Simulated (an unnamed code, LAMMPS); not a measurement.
Fluorite CeO2, electronic dielectric constant ε∞

Reference value: 5.31 (measured, temperature not stated, not corrected to a static lattice; as tabulated in Toward a consistent prediction of defect chemistry in CeO2 (PMC9835833)).

```
level (code)                                        value  cell (Å³/atom)
--------------------------------------------  -----------  --------------
ionic model grimes2000 (shell model, LAMMPS)         5.88           13.20
LDA (unnamed code)                                  7.72 ± 0.02           12.82
PBE (unnamed code)                                            …           13.59
PBEsol (unnamed code)                               7.77 ± 0.02           13.11
r²SCAN (unnamed code)                                      6.94           13.39
```

Question: Some entries are withheld; supply them.

Answer: 
- PBE (unnamed code), value: 7.86 ± 0.02

Differences against the reference: ionic model grimes2000 +10.7 %, LDA +45 %, PBE +48 %, PBEsol +46 %, r²SCAN +31 %.

Leaving aside ionic model grimes2000, which can be fitted to such values or carry a doubt: Closest of these to the reference: r²SCAN (+31 %). PBE (+48 %) misses by most. No level tried lands within 10 %. Even the nearest is off by 31 %. All 4 levels lie above the reference. All were run on the same fluorite phase without spin polarisation. Semi-local functionals make band gaps too small, which tends to raise ε∞.

The measured value isn't corrected to a static lattice, so vibrations enter the comparison.  A ± on a computed value is a rough bar: the spread of its extrapolation, a floor set from checks against published values, or a statistical error. Each level is taken at its own relaxed cell. Cutoffs differ between the levels. The unnamed code's density-functional and Hartree–Fock values are scalar-relativistic unless marked +SOC, with PAW data made under PBE.

Empirical potentials (ionic model grimes2000) are fitted to chosen data, which need not cover the solid at hand: agreement can be built in, and what lay outside the fit can be far off.

Differences are worked out from the printed values.
